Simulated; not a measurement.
Problem. Cu (fcc (Cu type), space group No. 225) is relaxed with DFT-PBE+D3(BJ) with PAW potentials. What lattice parameters of the conventional cell result?

Solution. a = 3.563 Å.

Measured, for comparison: a (Å) 3.595 [static lattice; 0 K; as given in Gábor I. Csonka, John P. Perdew, Adrienn Ruzsinszky et al., Physical Review B (2009), arXiv:0903.4037] against 3.563. The calculation is for a static lattice.

Space group Fm-3m (fcc (Cu type)). The cell was relaxed with PBE+D3(BJ) under the symmetry of its start. No spin polarisation was allowed. The pairwise dispersion correction was not fitted to metals.

Potentials: the later of the program's two PAW sets.
